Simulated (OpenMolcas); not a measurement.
**A workflow on C2 (SMILES [C]#[C])**

Aim: the energy (UHF/STO-3G), then the energy (CASSCF(6,6)/STO-3G), then a single-point energy (CASPT2(6,6)/STO-3G), then the energy (SC-NEVPT2(6,6)/STO-3G), then the energy (MRCI(6,6)/STO-3G) of C2. 

The results are computed with OpenMolcas 26.06.

**What is known from experiment.**

Q: What is the electron affinity?
A: Photoelectron imaging of mass-selected C$_2^-$ at 355 nm gives an adiabatic value of $3.2727 \pm 0.0004$ eV, from a fitted band origin [1]. Zero-point energy raises it by roughly 0.005 eV over the difference between the potential minima, well beyond the error bar.

Q: How far above the ground state is the first excited state?
A: The $a\,^3\Pi_u$ term energy $T_e$ is $718.318 \pm 0.001$ cm$^{-1}$, quoted from flame-emission work and used to calibrate the electron affinity [1].

Q: What is the vibrational frequency?
A: The harmonic constant $\omega_e$ of the ground state, quoted from earlier work, is $1854.5 \pm 0.8$ cm$^{-1}$ [1].

Q: How strong is the bond?
A: A measured dissociation energy of 602 kJ/mol is quoted [1]. Counted from the lowest vibrational level, a dissociation energy is about 11 kJ/mol smaller than the well depth.

Q: Where does C$_2$ absorb in the ultraviolet?
A: In neon ice at 6.5 K, the 0–0 transition from the ground state to the $D\,^1\Sigma_u^+$ state (Mulliken system) appears at 232.2 nm [3]. In solid argon, a band assigned to C$_2$ from earlier literature lies at 238.5 nm [2]. The different hosts probably account for the gap.

Sources

[1] "The dicarbon bonding puzzle viewed with photoelectron imaging" (2019, doi:10.1038/s41467-019-13039-y)
[2] "Laboratory experiments on the low temperature formation of carbonaceous grains in the ISM" (2017, arXiv:1710.08445)
[3] "Separate silicate and carbonaceous solids formed from mixed atomic and molecular species diffusing in neon ice" (2020, arXiv:2002.10728)

This is context; the session makes no direct comparison.

**1. The system as given**

C2: 2 atoms, total charge 0, spin state singlet. SMILES: `[C]#[C]`. The C1–C2 distance was set to 1.869 Å, away from the relaxed value.

Bond lengths: C1–C2 1.869 Å.

**2. A single-point energy at UHF/STO-3G (run 1)**

File geom.xyz:

```xyz
2

C      0.000000     0.000000    -0.665740
C      0.000000     0.000000     1.203460
```

File step1.input:

```
&GATEWAY
 BASLIB = $CurrDir
 COORD = geom.xyz
 BASIS = STO-3G
 GROUP = NoSym

&SEWARD

&SCF
 UHF
 SCRAMBLE = 0.25
 PRORBITALS = 1 1
```

The basis set STO-3G is read from a file made from the Basis Set Exchange's data (not shown).

On the command line:

```console
$ export MOLCAS_MEM=1860
$ pymolcas step1.input > step1.log
```

The program printed (excerpt; [...] marks lines left out):

```text
--- Start Module: gateway ---
[...]
--- Stop Module: gateway /rc=_RC_ALL_IS_WELL_ ---
--- Start Module: seward ---
[...]
      Basis functions           10
--- Stop Module: seward /rc=_RC_ALL_IS_WELL_ ---
--- Start Module: scf ---
[...]
       Convergence after 119 Iterations
[...]
::    Total SCF energy                                -74.4276215164
[...]
      Total spin, S                                     0.9722451507
[...]
      Total electronic charge=   12.000000
      Total            charge=   -0.000000
[...]
      Dipole Moment (debye):
      Origin of the operator (angstrom)=    0.0000    0.0000    0.2689
                   X= -5.8481E-07               Y=  5.0846E-06               Z= -4.2198E-06           Total=  6.6334E-06
      Quadrupole Moment (debye*angstrom):
[...]
--- Stop Module: scf /rc=_RC_ALL_IS_WELL_ ---
[...]
```

It took 3.9 s on 1 thread of Arm Neoverse V1, shared host; peak memory 0.37 GiB.

**3. A single-point energy at CASSCF(6,6)/STO-3G (run 2)**

geom.xyz is that of step 2.

File step2.input:

```
&GATEWAY
  BasLib=$CurrDir
  Coord=geom.xyz
  Basis=STO-3G
  Group=NoSym

&SEWARD

&RASSCF
  FileOrb=$CurrDir/step1.UnaOrb
  Spin=1
  Nactel=6 0 0
  Inactive=3
  Ras2=6
  OrbListing=Nothing
  OrbAppear=Compact
```

The basis set STO-3G is read from a file made from the Basis Set Exchange's data (not shown).

On the command line:

```console
$ export MOLCAS_MEM=1860
$ pymolcas step2.input > step2.log
```

The program printed (excerpt; [...] marks lines left out):

```text
--- Start Module: gateway ---
[...]
--- Stop Module: gateway /rc=_RC_ALL_IS_WELL_ ---
--- Start Module: seward ---
[...]
      Basis functions           10
--- Stop Module: seward /rc=_RC_ALL_IS_WELL_ ---
--- Start Module: rasscf ---
[...]
      Number of active orbitals                  6
[...]
      Spin quantum number                      0.0
[...]
      Active orbitals                            6
[...]
      Number of CSFs                           175
[...]
      Number of root(s) required                 1
[...]
      Convergence after 12 iterations
[...]
      printout of CI-coefficients larger than  0.05 for root  1
      energy=     -74.468718
      conf/sym  111111     Coeff  Weight
             1  222000  -0.21838 0.04769
            11  220200   0.12601 0.01588
            13  220020  -0.21838 0.04769
            16  220002   0.12601 0.01588
            31  202020   0.68048 0.46305
            34  202002  -0.29914 0.08949
[...]
      Natural orbitals and occupation numbers for root  1
      sym 1:   1.854256   0.393371   1.419525   0.456662   1.419525   0.456662
      ************************************************************************************************************************
      *                                                    Final results                                                     *
[...]
::    RASSCF root number  1 Total energy:    -74.46871838
[...]
      Total electronic charge=   12.000000
      Total            charge=   -0.000000
[...]
      Dipole Moment (debye):
      Origin of the operator (angstrom)=    0.0000    0.0000    0.2689
                   X= -5.2613E-07               Y= -2.2066E-06               Z=  3.1703E-09           Total=  2.2685E-06
      Quadrupole Moment (debye*angstrom):
[...]
--- Stop Module: rasscf /rc=_RC_ALL_IS_WELL_ ---
[...]
```

Wall time 1.9 s (1 thread of Arm Neoverse V1, shared host); peak memory 0.37 GiB.

**4. A single-point energy at CASPT2(6,6)/STO-3G (run 3)**

geom.xyz is that of step 3.

File step3.inp:

```
&gateway
 baslib=$CurrDir
 coord=geom.xyz
 basis=STO-3G
 group=NoSym

&seward

&rasscf
 fileorb=$CurrDir/step2.RasOrb
 spin=1
 nactel=6 0 0
 inactive=3
 ras2=6
 orblisting=Nothing
 orbappear=Compact

&caspt2
 imaginary=0.1
 frozen=2
```

The basis set STO-3G is read from a file made from the Basis Set Exchange's data (not shown).

On the command line:

```console
$ export MOLCAS_MEM=1860
$ pymolcas step3.inp > step3.log
```

The program printed:

```text
--- Start Module: gateway ---

                                              &GATEWAY

                       available to each process: 1.9 GB of memory, 1 thread

 Basis Set     1 Label: C.STO-3G
 Basis set is read from library:.
 basistype.tbl is not found

++    Symmetry information:
      ---------------------

                    Character Table for C1

                             E
                    a        1  x, y, xy, Rz, z, xz, Ry, yz, Rx, I
--

++    Basis set information:
      ----------------------

      Basis set label: C.STO-3G.........

      Electronic valence basis set:
      ------------------
      Associated Effective Charge   6.000000 au
      Associated Actual Charge      6.000000 au
      Nuclear Model: Point charge

      Shell  nPrim  nBasis  Cartesian Spherical Contaminant
         s       6       2        X
         p       3       1        X
--

++    Molecular structure info:
      -------------------------

                    ************************************************
                    **** Cartesian Coordinates / bohr, angstrom ****
                    ************************************************

     Center  Label                x              y              z                     x              y              z
        1      C1               0.000000       0.000000      -1.258066              0.000000       0.000000      -0.665740
        2      C2               0.000000       0.000000       2.274210              0.000000       0.000000       1.203460
--

            Nuclear Potential Energy             10.19172886 au

--- Stop Module: gateway /rc=_RC_ALL_IS_WELL_ ---

--- Start Module: seward ---

                                              &SEWARD

                       available to each process: 1.9 GB of memory, 1 thread

               SEWARD will generate:
                  Multipole Moment integrals up to order  2
                  Kinetic Energy integrals
                  Nuclear Attraction integrals (point charge)
                  One-Electron Hamiltonian integrals
                  Velocity integrals
                  Orbital angular momentum around (  0.0000   0.0000   0.5081 )
                  Velocity quadrupole around (  0.0000   0.0000   0.5081 )
                  Two-Electron Repulsion integrals

                   Integrals are discarded if absolute value <: 1.00E-14
                   Integral cutoff threshold is set to       <: 1.00E-16

            Nuclear Potential Energy             10.19172886 au

      Basis set specifications :
      Symmetry species         a
      Basis functions           10

--- Stop Module: seward /rc=_RC_ALL_IS_WELL_ ---

--- Start Module: rasscf ---

                                              &RASSCF

                       available to each process: 1.9 GB of memory, 1 thread

      Header of the ONEINT file:
      --------------------------

      OrdInt status: non-squared

      Cartesian coordinates in angstrom:
      -----------------------------------------------------
      No.  Label        X            Y            Z
      -----------------------------------------------------
       1   C1         0.00000000   0.00000000  -0.66574000
       2   C2         0.00000000   0.00000000   1.20346000
      -----------------------------------------------------
      Nuclear repulsion energy =   10.19172886

++    Wave function specifications:
      -----------------------------

      Number of closed shell electrons           6
      Number of electrons in active shells       6
      Max number of holes in RAS1 space          0
      Max nr of electrons in RAS3 space          0
      Number of inactive orbitals                3
      Number of active orbitals                  6
      Number of secondary orbitals               1
      Spin quantum number                      0.0
      State symmetry                             1
--

++    Orbital specifications:
      -----------------------

      Symmetry species                           1
                                                 a
      Frozen orbitals                            0
      Inactive orbitals                          3
      Active orbitals                            6
      RAS1 orbitals                              0
      RAS2 orbitals                              6
      RAS3 orbitals                              0
      Secondary orbitals                         1
      Deleted orbitals                           0
      Number of basis functions                 10
--

++    CI expansion specifications:
      ----------------------------

      Number of CSFs                           175
      Number of spin combinations              210
      Number of determinants                   400
      Number of root(s) required                 1
      Root chosen for geometry opt.              1
      CI root used                               1

      highest root included in the CI            1
      max. size of the explicit Hamiltonian    175
--

++    Optimization specifications:
      ----------------------------

      RASSCF algorithm: Conventional
      Maximum number of macro iterations       200
      Maximum number of SX iterations          100
      Threshold for RASSCF energy            1.000E-08
      Threshold for max MO rotation          1.000E-01
      Threshold for max BLB element          1.000E-04
      Level shift parameter                  5.000E-01
      Make Quasi-Newton update
--

      The MO-coefficients are taken from the file:
      step2.RasOrb
      Title: RASSCF average (pseudo-natural) orbitals

      Total molecular charge    0.00

      ************************************************************************************************************************
      *                                            Wave function control section                                             *
      ************************************************************************************************************************

                                         RASSCF iterations: Energy and convergence statistics
                                         ----------------------------------------------------

          iter iter root      energy       change     param      element    value   shift minimum  type update hh:mm:ss
 Nr of preliminary CI iterations:   1
        1   1    2    1   -74.46871838    0.00E+00  -5.28E-07    9  10 1  1.91E-07   0.02   0.00    SX    NO    0:00:00
        2   1    2    1   -74.46871838   -3.13E-13   4.03E-07    9  10 1  1.46E-07   0.02   0.00    SX    NO    0:00:00
        3   1    2    1   -74.46871838   -2.98E-13  -3.07E-07    9  10 1  1.11E-07   0.02   0.00    SX    NO    0:00:00
        4   1    2    1   -74.46871838    1.28E-13  -2.34E-07    9  10 1  8.45E-08   0.02   0.00    SX    NO    0:00:00
      Convergence after  4 iterations
        5   1    2    1   -74.46871838   -7.11E-14  -2.34E-07    9  10 1  6.44E-08   0.02   0.00    SX    NO    0:00:00

      ************************************************************************************************************************
                                                      Wave function printout:
                       occupation of active orbitals, and spin coupling of open shells (u,d: Spin up or down)
      ************************************************************************************************************************

      Note: transformation to natural orbitals
      has been made, which may change the order of the CSFs.

      printout of CI-coefficients larger than  0.05 for root  1
      energy=     -74.468718
      conf/sym  111111     Coeff  Weight
             1  222000  -0.21838 0.04769
            11  220200   0.12601 0.01588
            13  220020  -0.21838 0.04769
            16  220002   0.12601 0.01588
            31  202020   0.68048 0.46305
            34  202002  -0.30103 0.09062
            39  ud20ud  -0.07727 0.00597
            43  022020  -0.09305 0.00866
            46  022002   0.08162 0.00666
            55  uu20dd   0.14011 0.01963
            75  20udud  -0.07815 0.00611
            76  20uudd   0.28362 0.08044
            81  udud20  -0.07727 0.00597
            86  udud02   0.05350 0.00286
            92  02uudd  -0.07105 0.00505
            97  uudd20   0.14011 0.01963
           102  uudd02  -0.08453 0.00715
           120  200220  -0.30103 0.09062
           123  200202   0.18007 0.03243
           127  ud02ud   0.05350 0.00286
           132  020220   0.08162 0.00666
           135  020202  -0.07938 0.00630
           157  uu02dd  -0.08453 0.00715

      Natural orbitals and occupation numbers for root  1
      sym 1:   1.854256   0.393371   1.419525   0.456662   1.419525   0.456662

      ************************************************************************************************************************
      *                                                    Final results                                                     *
      ************************************************************************************************************************

++    Final optimization conditions:
      ------------------------------

      Average CI energy                             -74.46871838
      RASSCF energy for state  1                    -74.46871838
      Super-CI energy                                -0.00000000
      RASSCF energy change                           -0.00000000
      Max change in MO coefficients               1.955E-07
      Max non-diagonal density matrix element    -2.337E-07
      Maximum BLB matrix element                  6.440E-08
      (orbital pair   9,  10 in symmetry   1)
      Norm of electronic gradient            7.219E-08
--

      Final state energy(ies):
      ------------------------

::    RASSCF root number  1 Total energy:    -74.46871838
      Von Neumann Entropy (Root   1) =  2.23778

      Mulliken population analysis for root number:  1
      -----------------------------------------------

++    Molecular charges:
      ------------------

      Mulliken charges per centre
      ---------------------------

                C1      C2
      Total    6.0000  6.0000

      N-E     -0.0000  0.0000

      Total electronic charge=   12.000000

      Total            charge=   -0.000000
--

      Expectation values of various properties for root number:  1
      -----------------------------------------------------------

++    Molecular properties:
      ---------------------

      Charge (e):
                      =   -0.0000
      Dipole Moment (debye):
      Origin of the operator (angstrom)=    0.0000    0.0000    0.2689
                   X= -1.7762E-07               Y= -7.4211E-07               Z=  1.5516E-09           Total=  7.6307E-07
      Quadrupole Moment (debye*angstrom):
      Origin of the operator (angstrom)=    0.0000    0.0000    0.2689
                  XX= -1.0174E+01              XY=  1.8002E-13              XZ=  4.8519E-12              YY= -1.0174E+01
                  YZ= -2.2999E-11              ZZ= -7.8529E+00
      In traceless form (debye*angstrom)
                  XX= -1.1605E+00              XY=  2.7003E-13              XZ=  7.2778E-12              YY= -1.1605E+00
                  YZ= -3.4499E-11              ZZ=  2.3209E+00
--

      Average orbitals are written to the RASORB file
      Natural orbitals for root   1 are written to the RASORB.1 file
      Spin density orbitals for root   1 are written to the SPDORB.1 file

--- Stop Module: rasscf /rc=_RC_ALL_IS_WELL_ ---

--- Start Module: caspt2 ---

                                              &CASPT2

                       available to each process: 1.9 GB of memory, 1 thread

 ###############################################################################
 ###    WARNING: User changed nr of frozen orbitals.                         ###
 ###############################################################################

++    Wave function specifications:
      -----------------------------

      Number of closed shell electrons           2
      Number of electrons in active shells       6
      Max number of holes in RAS1 space          0
      Max number of electrons in RAS3 space      0
      Number of inactive orbitals                1
      Number of active orbitals                  6
      Number of secondary orbitals               1
      Spin quantum number                      0.0
      State symmetry                             1
      Number of CSFs                           175
      Number of CASSCF root(s) available         1
      CASPT2 state passed to geometry opt.       1
      A file JOBMIX will be created
      This is a CASSCF or RASSCF reference function
--

++    Orbital specifications:
      -----------------------

      Symmetry species                           1
                                                 a
      Frozen orbitals                            2
      Inactive orbitals                          1
      Active orbitals                            6
      Secondary orbitals                         1
      Deleted orbitals                           0
      Number of basis functions                 10
--

++    CASPT2 specifications:
      ----------------------

      Type of calculation                        SS-CASPT2
      Fock operator                              state-specific
      IPEA shift                                 0.25
      Real shift                                 0.00
      Imaginary shift                            0.10
      The input orbitals will be transformed to quasi-canonical
--

--------------------------------------------------------------------------------
 Estimated memory requirements:
  POLY3 :                   262414
  RHS:                      273996
  SIGMA :                   250864
  PRPCTL:                        0
 Available workspace:    232487158

++ CASPT2 computation for group   1

********************************************************************************
 Multi-State initialization phase begins for group   1
--------------------------------------------------------------------------------
********************************************************************************
 Compute H0 matrices for state    1
--------------------------------------------------------------------------------
--------------------------------------------------------------------------------
 H0 matrices have been computed.

********************************************************************************
  CASPT2 EQUATION SOLUTION
--------------------------------------------------------------------------------
 Invalid disk address                    -8
 I/O error in DaFile_checkarg
 Unit =                    45

--- Stop Module: caspt2 /rc=-6 ---

.########################.
.# Non-zero return code #.
.########################.

    Timing: Wall=1.52 User=1.23 System=0.29
```

It took 1.8 s on 1 thread of Arm Neoverse V1, shared host; peak memory 0.37 GiB.

The run ended with an error.

[end of part 1 of 2]
